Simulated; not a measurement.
**NH4+ (singlet): one geometry, many settings at distance N1–H4 = 0.809 Å**

What do other methods and options give for NH4+ (singlet) at this geometry, and how long do they take?

Method: the settings change from run to run; program: unnamed code, Gaussian basis.

18 further runs of the same task are left out: 15 that didn't finish, 3 set aside as unsound or not needed.

## Step 1: The system

The geometry derives from a PBE0/def2-TZVP stationary point (not a proven minimum). One bond is set to the value named and the two fragments are kept rigid.

5 atoms, charge 1, spin multiplicity 1.

Atoms are counted from 1 here; the program's logs count them from 0.

Bond lengths: N1–H2 1.024 Å, N1–H3 1.024 Å, N1–H4 0.809 Å, N1–H5 1.024 Å. Angles: H2–N1–H3 109.5°, H2–N1–H4 109.5°, H2–N1–H5 109.5°, H3–N1–H4 109.5°, H3–N1–H5 109.5°, H4–N1–H5 109.5°.

## Step 2: MP2 on RHF/def2-TZVP

Contents of in.yaml:

```yaml
crystal:
  periodic: [false, false, false]
  atoms:
    - {symbol: N, position_ang: [-0.006899, 0.006906, -0.006961]}
    - {symbol: H, position_ang: [0.583444, 0.599208, 0.583253]}
    - {symbol: H, position_ang: [-0.599820, -0.581340, 0.584723]}
    - {symbol: H, position_ang: [-0.472417, 0.472910, -0.476656]}
    - {symbol: H, position_ang: [0.584662, -0.586748, -0.594591]}
basis:
  gaussian: {orbitals: def2-TZVP}
total_charge: 1
magnetization: {spin_polarized: false}
correlation: {method: mp2, electrons: valence}
output: {forces: true}
```

The run is started by

```
dft run in.yaml --threads 1 --pin off --events-out ev --progress --plain --max-ram 2393MiB
```

The program printed:

```text
Functional definition: HF
  name "HF"
  cite "Fock, Z. Phys. 61, 126 (1930) doi:10.1007/BF01340294"
  parent pbe
  exchange = exact_x
  correlation = 0
397 factors; integrals over basis functions are off by at most 1.1e-3 eV
mean field evaluation 1: about -1532.8143 eV, gradient 5.4e1 eV
mean field evaluation 2: about -1532.8132 eV, gradient 5.4e1 eV
mean field evaluation 4: about -1537.6623 eV, gradient 1.9e0 eV
mean field evaluation 8: about -1537.6773 eV, gradient 3.0e-4 eV
mean field -1537.67726494 eV, -56.5085972114 hartree, gradient 2.6e-6 eV, S^2 0.000000; 0 other end points of the search recorded, 0 dependent functions left out
1 core orbitals not correlated: weight in the atoms' cores, before any rotation towards them, 1.000 or more for the frozen orbitals, at most 0.000 for the correlated occupied ones
reference -1537.67726494 eV, -56.5085972114 hartree; 4, 4 occupied and 50, 50 virtual orbitals, 397 factors
second order -5.84648986 eV of doubles, -0.00000000 eV of singles
the calculation of the forces begins
Total energy: -1543.52375479 eV, -56.7234517507 hartree
Atom 0 at    -0.006899     0.006906    -0.006961 Å, force    10.498429   -10.509392    10.592638 eV/Å
Atom 1 at     0.583444     0.599208     0.583253 Å, force     0.080474    -0.111770     0.081340 eV/Å
Atom 2 at    -0.599820    -0.581340     0.584723 Å, force     0.111686    -0.080630     0.081301 eV/Å
Atom 3 at    -0.472417     0.472910    -0.476656 Å, force   -10.771037    10.782283   -10.867683 eV/Å
Atom 4 at     0.584662    -0.586748    -0.594591 Å, force     0.080447    -0.080492     0.112405 eV/Å
Dipole moment:     0.033794    -0.033829     0.034097 e Å
```

It took 0.3 s on 1 thread of Arm Neoverse V2, shared host.

## Step 3: CISDT/6-31G

in.yaml: that of step 2 with these lines changed.

```diff
@@ -9,6 +9,5 @@
 basis:
-  gaussian: {orbitals: def2-TZVP}
+  gaussian: {orbitals: 6-31G, fitting: {mean_field: def2-universal-jkfit}}
 total_charge: 1
-magnetization: {spin_polarized: false}
-correlation: {method: mp2, electrons: valence}
-output: {forces: true}
+hamiltonian: {pseudopotentials: {relativity: scalar}}
+correlation: {active_space: {ras: {orbitals: [4, 0, 12], electrons: 8, max_holes: 3, max_particles: 3}, fixed_orbitals: true}}
```

Launched as before.

The program printed:

```text
Functional definition: HF
  name "HF"
  cite "Fock, Z. Phys. 61, 126 (1930) doi:10.1007/BF01340294"
  parent pbe
  exchange = exact_x
  correlation = 0
149 factors; integrals over basis functions are off by at most 2.5e-2 eV
mean field evaluation 1: about -1533.3529 eV, gradient 4.5e1 eV
mean field evaluation 2: about -1536.3460 eV, gradient 2.0e1 eV
mean field evaluation 4: about -1537.1034 eV, gradient 1.3e-1 eV
mean field -1537.10342651 eV, -56.4875090381 hartree, gradient 2.3e-6 eV, S^2 0.000000; 0 other end points of the search recorded, 0 dependent functions left out
reference -1537.10342651 eV, -56.4875090381 hartree; 5, 5 occupied and 12, 12 virtual orbitals, 149 factors
state -1540.43023546 eV, -56.6097670119 hartree
Total energy: -1540.43023546 eV, -56.6097670119 hartree
Relativity: scalar
```

Run time: 0.33 s. Hardware: 1 thread of Arm Neoverse V2, shared host.

From the report: 21,565 determinants.

## Step 4: BCCD on UHF/6-31G

Contents of in.yaml:

```yaml
crystal:
  periodic: [false, false, false]
  atoms:
    - {symbol: N, position_ang: [-0.006899, 0.006906, -0.006961]}
    - {symbol: H, position_ang: [0.583444, 0.599208, 0.583253]}
    - {symbol: H, position_ang: [-0.599820, -0.581340, 0.584723]}
    - {symbol: H, position_ang: [-0.472417, 0.472910, -0.476656]}
    - {symbol: H, position_ang: [0.584662, -0.586748, -0.594591]}
basis:
  gaussian: {orbitals: 6-31G}
total_charge: 1
magnetization: {spin_polarized: true, initial_magnetization: 0}
correlation: {method: bccd, electrons: outside_noble_gas}
```

The command is unchanged.

The program printed, cut to the lines that bear on the results:

```text
Functional definition: HF
  name "HF"
  cite "Fock, Z. Phys. 61, 126 (1930) doi:10.1007/BF01340294"
  parent pbe
[...]
260 factors; integrals over basis functions are off by at most 2.2e-4 eV
[...]
mean field -1536.35558688 eV, -56.4600264388 hartree, gradient 1.3e-6 eV, S^2 0.000000; 1 other end points of the search recorded, 0 dependent functions left out
1 core orbitals not correlated: weight in the atoms' cores, before any rotation towards them, 1.000 or more for the frozen orbitals, at most 0.000 for the correlated occupied ones
reference -1536.35558688 eV, -56.4600264388 hartree; 4, 4 occupied and 12, 12 virtual orbitals, 260 factors
second order -3.01302632 eV of doubles, -0.00000000 eV of singles
cycle   1  -3.28177334 eV  change   -2.7e-1 eV  update   3.4e-2
[...]
cycle   7  -3.41389303 eV  change   -3.6e-6 eV  update   4.4e-6
Total energy: -1539.76947992 eV, -56.5854846937 hartree
```

It took 0.27 s on 1 thread of Arm Neoverse V2, shared host.

From the report: ⟨S²⟩ of the determinant 0.000 (pure singlet: 0.00); correlation -3.4139 eV; largest double amplitude 0.04.

## Step 5: CCSD on RHF/6-31G

in.yaml: that of step 4 with these lines changed.

```diff
@@ -11,3 +11,4 @@
 total_charge: 1
-magnetization: {spin_polarized: true, initial_magnetization: 0}
-correlation: {method: bccd, electrons: outside_noble_gas}
+magnetization: {spin_polarized: false}
+correlation: {method: ccsd, electrons: valence}
+scf: {lower_state_search: off}
```

Same command.

The program printed, cut to the lines that bear on the results:

```text
Functional definition: HF
  name "HF"
  cite "Fock, Z. Phys. 61, 126 (1930) doi:10.1007/BF01340294"
  parent pbe
[...]
260 factors; integrals over basis functions are off by at most 2.2e-4 eV
[...]
mean field -1536.35558688 eV, -56.4600264388 hartree, gradient 1.8e-6 eV, S^2 0.000000; 0 other end points of the search recorded, 0 dependent functions left out
1 core orbitals not correlated: weight in the atoms' cores, before any rotation towards them, 1.000 or more for the frozen orbitals, at most 0.000 for the correlated occupied ones
reference -1536.35558688 eV, -56.4600264388 hartree; 4, 4 occupied and 12, 12 virtual orbitals, 260 factors
second order -3.01302632 eV of doubles, -0.00000000 eV of singles
cycle   1  -3.27954426 eV  change   -2.7e-1 eV  update   3.4e-2
[...]
cycle   7  -3.41509507 eV  change   -3.8e-6 eV  update   2.9e-6
Total energy: -1539.77068196 eV, -56.5855288678 hartree
Checks for a lower state left out: stability, starts, cluster_reference, orbital_swaps, neighbouring_geometries, increment
```

Run time: 0.12 s. Hardware: 1 thread of Arm Neoverse V2, shared host.

From the report: correlation -3.4151 eV; T1 0.006; largest double amplitude 0.04.

## Step 6: HF/6-31G

in.yaml: that of step 5 with these lines changed.

```diff
@@ -12,3 +12,4 @@
 magnetization: {spin_polarized: false}
-correlation: {method: ccsd, electrons: valence}
-scf: {lower_state_search: off}
+hamiltonian: {xc: hf}
+accuracy: high
+output: {orbitals: {seedname: orbitals}}
```

The command is unchanged.

The program printed:

```text
Functional definition: HF
  name "HF"
  cite "Fock, Z. Phys. 61, 126 (1930) doi:10.1007/BF01340294"
  parent pbe
  exchange = exact_x
  correlation = 0
406 factors; integrals over basis functions are off by at most 3.3e-9 eV
mean field evaluation 1: about -1532.6123 eV, gradient 4.5e1 eV
mean field evaluation 2: about -1532.6099 eV, gradient 4.5e1 eV
mean field evaluation 4: about -1536.3509 eV, gradient 1.3e0 eV
mean field evaluation 8: about -1536.3556 eV, gradient 1.2e-6 eV
mean field -1536.35556826 eV, -56.4600257544 hartree, gradient 1.7e-8 eV, S^2 0.000000; 0 other end points of the search recorded, 0 dependent functions left out
reference -1536.35556826 eV, -56.4600257544 hartree; 5, 5 occupied and 12, 12 virtual orbitals, 406 factors
Total energy: -1536.35556826 eV, -56.4600257544 hartree
```

It took 0.09 s on 1 thread of Arm Neoverse V2, shared host.

## Step 7: NEVPT2(2,3)/6-31G*

in.yaml: that of step 6 with these lines changed.

```diff
@@ -9,7 +9,5 @@
 basis:
-  gaussian: {orbitals: 6-31G}
+  gaussian: {orbitals: "6-31G*"}
 total_charge: 1
-magnetization: {spin_polarized: false}
-hamiltonian: {xc: hf}
-accuracy: high
-output: {orbitals: {seedname: orbitals}}
+correlation: {method: sc_nevpt2, electrons: outside_noble_gas, active_space: {window: {electrons: 2, orbitals: 3}}}
+output: {forces: true}
```

The command is unchanged.

The program printed, cut to the lines that bear on the results:

```text
Functional definition: HF
  name "HF"
  cite "Fock, Z. Phys. 61, 126 (1930) doi:10.1007/BF01340294"
  parent pbe
[...]
264 factors; integrals over basis functions are off by at most 5.3e-4 eV
[...]
mean field -1536.70782966 eV, -56.4729711220 hartree, gradient 2.3e-6 eV, S^2 0.000000; 0 other end points of the search recorded, 0 dependent functions left out
reference -1536.70782966 eV, -56.4729711220 hartree; 5, 5 occupied and 18, 18 virtual orbitals, 264 factors
state -1537.29634922 eV, -56.4945988169 hartree
state -1537.29634922 eV, -56.4945988169 hartree; corrected -1541.27102501 eV, -56.6406654581 hartree
[...]
WARN: the results are in doubt because the forces break the atoms' symmetry
Total energy: -1541.27102501 eV, -56.6406654581 hartree
Atom 0 at    -0.006899     0.006906    -0.006961 Å, force    11.063792   -11.251129    11.163886 eV/Å
Atom 1 at     0.583444     0.599208     0.583253 Å, force     0.261317     0.143970     0.261801 eV/Å
Atom 2 at    -0.599820    -0.581340     0.584723 Å, force    -0.015396    -0.156676     0.118951 eV/Å
Atom 3 at    -0.472417     0.472910    -0.476656 Å, force   -11.428024    11.421132   -11.530473 eV/Å
Atom 4 at     0.584662    -0.586748    -0.594591 Å, force     0.118310    -0.157297    -0.014165 eV/Å
Dipole moment:     0.034021    -0.041270     0.034360 e Å
In doubt: the forces break the atoms' symmetry
```

Wall time 0.27 s (1 thread of Arm Neoverse V2, shared host).

From the report: 9 determinants; active occupations 1.98, 0.02, 0.00. The program marks this result as in doubt; its last lines say why.

## Step 8: HF/6-31G

in.yaml: that of step 7 with these lines changed.

```diff
@@ -9,5 +9,6 @@
 basis:
-  gaussian: {orbitals: "6-31G*"}
+  gaussian: {orbitals: 6-31G, fitting: {mean_field: def2-universal-jkfit}}
 total_charge: 1
-correlation: {method: sc_nevpt2, electrons: outside_noble_gas, active_space: {window: {electrons: 2, orbitals: 3}}}
-output: {forces: true}
+magnetization: {spin_polarized: false}
+hamiltonian: {xc: hf}
+output: {orbitals: {seedname: orbitals}}
```

Same command.

The program printed:

```text
Functional definition: HF
  name "HF"
  cite "Fock, Z. Phys. 61, 126 (1930) doi:10.1007/BF01340294"
  parent pbe
  exchange = exact_x
  correlation = 0
149 factors; integrals over basis functions are off by at most 2.5e-2 eV
mean field evaluation 1: about -1532.6080 eV, gradient 4.5e1 eV
mean field evaluation 2: about -1535.5992 eV, gradient 2.0e1 eV
mean field evaluation 4: about -1536.3558 eV, gradient 1.2e-1 eV
mean field -1536.35583697 eV, -56.4600356293 hartree, gradient 5.3e-5 eV, S^2 0.000000; 0 other end points of the search recorded, 0 dependent functions left out
reference -1536.35583697 eV, -56.4600356293 hartree; 5, 5 occupied and 12, 12 virtual orbitals, 149 factors
Total energy: -1536.35583697 eV, -56.4600356293 hartree
```

Run time: 0.06 s. Hardware: 1 thread of Arm Neoverse V2, shared host.

## Step 9: CCSD on RHF/6-31G

in.yaml: that of step 8 with these lines changed.

```diff
@@ -9,6 +9,5 @@
 basis:
-  gaussian: {orbitals: 6-31G, fitting: {mean_field: def2-universal-jkfit}}
+  gaussian: {orbitals: 6-31G}
 total_charge: 1
 magnetization: {spin_polarized: false}
-hamiltonian: {xc: hf}
-output: {orbitals: {seedname: orbitals}}
+correlation: {method: ccsd, electrons: outside_noble_gas}
```

Launched as before.

The program printed, cut to the lines that bear on the results:

```text
Functional definition: HF
  name "HF"
  cite "Fock, Z. Phys. 61, 126 (1930) doi:10.1007/BF01340294"
  parent pbe
[...]
260 factors; integrals over basis functions are off by at most 2.2e-4 eV
[...]
mean field -1536.35558688 eV, -56.4600264388 hartree, gradient 1.8e-6 eV, S^2 0.000000; 1 other end points of the search recorded, 0 dependent functions left out
1 core orbitals not correlated: weight in the atoms' cores, before any rotation towards them, 1.000 or more for the frozen orbitals, at most 0.000 for the correlated occupied ones
reference -1536.35558688 eV, -56.4600264388 hartree; 4, 4 occupied and 12, 12 virtual orbitals, 260 factors
second order -3.01302632 eV of doubles, -0.00000000 eV of singles
cycle   1  -3.27954426 eV  change   -2.7e-1 eV  update   3.4e-2
[...]
cycle   7  -3.41509507 eV  change   -3.8e-6 eV  update   2.9e-6
Total energy: -1539.77068196 eV, -56.5855288678 hartree
```

It took 0.12 s on 1 thread of Arm Neoverse V2, shared host.

From the report: correlation -3.4151 eV; T1 0.006; largest double amplitude 0.04.

## Step 10: CISD/def2-mTZVP

in.yaml: that of step 9 with these lines changed.

```diff
@@ -9,5 +9,6 @@
 basis:
-  gaussian: {orbitals: 6-31G}
+  gaussian: {orbitals: def2-mTZVP}
 total_charge: 1
-magnetization: {spin_polarized: false}
-correlation: {method: ccsd, electrons: outside_noble_gas}
+correlation: {active_space: {ras: {orbitals: [4, 0, 26], electrons: 8, max_holes: 2, max_particles: 2}, fixed_orbitals: true}}
+accuracy: high
+output: {forces: true}
```

Launched as before.

The program printed, cut to the lines that bear on the results:

```text
Functional definition: HF
  name "HF"
  cite "Fock, Z. Phys. 61, 126 (1930) doi:10.1007/BF01340294"
  parent pbe
[...]
584 factors; integrals over basis functions are off by at most 3.5e-9 eV
[...]
mean field -1537.41295938 eV, -56.4988841614 hartree, gradient 8.9e-8 eV, S^2 0.000000; 0 other end points of the search recorded, 0 dependent functions left out
reference -1537.41295938 eV, -56.4988841614 hartree; 5, 5 occupied and 26, 26 virtual orbitals, 584 factors
state -1542.36425364 eV, -56.6808408692 hartree
[...]
Total energy: -1542.36425364 eV, -56.6808408692 hartree
Atom 0 at    -0.006899     0.006906    -0.006961 Å, force    10.715641   -10.726830    10.811799 eV/Å
Atom 1 at     0.583444     0.599208     0.583253 Å, force     0.083065    -0.087460     0.083830 eV/Å
Atom 2 at    -0.599820    -0.581340     0.584723 Å, force     0.087373    -0.083162     0.083825 eV/Å
Atom 3 at    -0.472417     0.472910    -0.476656 Å, force   -10.969144    10.980598   -11.067568 eV/Å
Atom 4 at     0.584662    -0.586748    -0.594591 Å, force     0.083065    -0.083146     0.088115 eV/Å
Dipole moment:     0.031176    -0.031209     0.031456 e Å
```

It took 0.66 s on 1 thread of Arm Neoverse V2, shared host.

From the report: 7,775 determinants.

## Step 11: All runs side by side

Where basis and cores are those of an earlier FCI/6-31G run (-1539.8108 eV), and the state is the same kind, the miss against it is given. † marks a result that the program doubts.

```csv
level,correlated,functions,energy (eV),from FCI (meV),time
MP2 on RHF/def2-TZVP,valence,55,-1543.5238,,0.3 s
CISDT/6-31G (relativity set),outside noble gas,17,-1540.4302,,0.33 s
BCCD on UHF/6-31G,outside noble gas,17,-1539.7695,41.3,0.27 s
CCSD on RHF/6-31G,valence,17,-1539.7707,40.1,0.12 s
HF/6-31G,,17,-1536.3556,3455.2,0.09 s
"NEVPT2(2,3)/6-31G* †",outside noble gas,23,-1541.2710,,0.27 s
HF/6-31G,,17,-1536.3558,3454.9,0.06 s
CCSD on RHF/6-31G,outside noble gas,17,-1539.7707,40.1,0.12 s
CISD/def2-mTZVP,outside noble gas,31,-1542.3643,,0.66 s
```

## Step 12: Summary of results

| quantity | value |
| --- | --- |
| runs | 9 |
| quickest | HF/6-31G, 0.06 s |
| slowest | CISD/def2-mTZVP, 0.66 s |

**Reading.** Total energies in different bases, with other cores or another treatment of relativity can't be set against each other. CISD/def2-mTZVP took 11 times as long as HF/6-31G; the jobs differ in more than the method. Among the correlated runs with a miss given, it spans +40 to +41 meV. Hartree-Fock, CASSCF and CASCI lack dynamic correlation by design.
